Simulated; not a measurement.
# Band gap of cubic perovskite SrTiO₃ (cubic form, which distorts at low temperature): levels of theory against measurement

Reference value: 3.59 eV (measured, zero-point renormalisation of 336 meV (experimental, the table's column) added back here, indirect; inputs from Miglio et al. (2020), arXiv:2011.12765).

```csv
level (code),value (eV),cell (Å³/atom),error (eV)
LDA+SOC,1.77 (indirect),11.91,-1.82
PBE+SOC,1.87 (indirect),11.91,-1.72
rVV10,1.82,12.27,-1.77
r²SCAN+rVV10,2.27,11.84,-1.32
B3LYP (VWN-RPA form),3.65,11.91,+0.06
dielectric-dependent PBE hybrid,3.26,11.91,-0.33
Hartree–Fock,12.25,11.91,+8.66
```

Of the ranked levels B3LYP (VWN-RPA form) (+0.06 eV) comes nearest. Among them Hartree–Fock (+8.66 eV) misses by most. Within 0.5 eV: B3LYP (VWN-RPA form), dielectric-dependent PBE hybrid.

Semilocal Kohn–Sham gaps run low as a rule, and all computed gaps are for a static lattice, while measured ones hold electron–phonon shifts unless said otherwise. Spin–orbit coupling is included only where a level's name says +SOC; with heavier elements it mostly lowers gaps and can invert bands.  The dielectric-dependent PBE hybrid took an exact-exchange fraction of 0.160 (1/ε∞ as computed). rVV10, r²SCAN+rVV10: the gap is read on the k mesh or supercell of the run alone and can be too large. rVV10, r²SCAN+rVV10: the relaxation could not lower the start's symmetry, so the cell can be a saddle point above a distorted one. Values are at the measured cell; rVV10 at the level's own relaxed cell; r²SCAN+rVV10 at the level's own relaxed cell. Cutoffs and k meshes differ between the levels. The program's density-functional and Hartree–Fock values are scalar-relativistic unless marked +SOC, with PAW data made under PBE.

Differences are worked out from the printed values.

The program is a first-principles code.
